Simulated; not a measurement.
With PBE in a plane-wave PAW code, YGa2 in the hexagonal phase (P6/mmm; Y on 1a, Ga on 2d) relaxes to a = 4.215 Å, c = 4.121 Å. Its formation energy from the elements is -0.67 eV/atom, with no fitted shifts.

Electronic character: metallic (no gap).

Measured, for comparison: ΔH_f (eV/atom) -0.71 [room temperature; 298 K; as given in Amanda Wang, Ryan Kingsbury, Matthew McDermott et al., Scientific Reports (2021), doi:10.1038/s41598-021-94550-5] against -0.67. The calculation is for a static lattice.

The first step of the workflow began from a Materials Project structure, measured or hypothetical; the Crystallography Open Database files this formula in space group No. 191, but the cells were not matched. Its standing as an ambient phase is unchecked. Symmetry was held in the PBE relaxation; its stability against distortions is not shown here. The run is not spin-polarised. Axis ratios of metals converge slowly with the k-mesh, so a and c are less sure than the volume. The references are the lowest solids computed at this level, not always the standard phases. Spin–orbit coupling is left out wherever it is not named.

Potentials: the later of the program's two PAW sets.
